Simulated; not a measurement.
hcp Re was calculated with PBEsol (PAW).

Run with plane-wave cutoff 520 eV, 30×30×14 k mesh (along the axes of the cell as run), Fermi–Dirac smearing of 0.058 eV width, no spin polarisation, scalar-relativistic PAW data made under PBE.

Computed at the level's own relaxed cell.

Elastic tensor (GPa, Voigt notation, ions relaxed):

```
  653.6   285.2   233.4     0.0     0.0     0.0
  285.2   653.6   233.4     0.0     0.0     0.0
  233.4   233.4   709.4     0.0     0.0     0.0
    0.0     0.0     0.0   173.6     0.0     0.0
    0.0     0.0     0.0     0.0   173.6     0.0
    0.0     0.0     0.0     0.0     0.0   184.2
```

### Question
Work out the Voigt, Reuss and Hill averages of the bulk and shear moduli, Young's modulus and Poisson's ratio from the printed constants.

### Answer
K_V = [C11 + C22 + C33 + 2(C12 + C13 + C23)]/9 = [2016.6 + 2 × 752.0]/9 = 391.2 GPa. G_V = [2016.6 − 752.0 + 3 × 531.4]/15 = 190.6 GPa. From the compliances S = C⁻¹, K_R = 391.2 and G_R = 188.0 GPa. Hill means: K = 391.2, G = 189.3 GPa. E = 9KG/(3K + G) = 489 GPa, ν = (3K − 2G)/(6K + 2G) = 0.29, K/G = 2.07.

Measured, for comparison: elastic constant C11 616 GPa, elastic constant C12 273 GPa, elastic constant C44 161 GPa, elastic constant C33 683 GPa (temperature not stated, not corrected to a static lattice; as tabulated in Mehl and Papaconstantopoulos (1996), arXiv:mtrl-th/9602003). Computed less measured: elastic constant C11 +6 %, elastic constant C12 +4 %, elastic constant C44 +8 %, elastic constant C33 +4 %. A static lattice is as a rule a little smaller and stiffer than an uncorrected measurement, which can account for part of these differences.

Spin–orbit coupling is not included.

The computed numbers hold no vibrational or temperature effects.
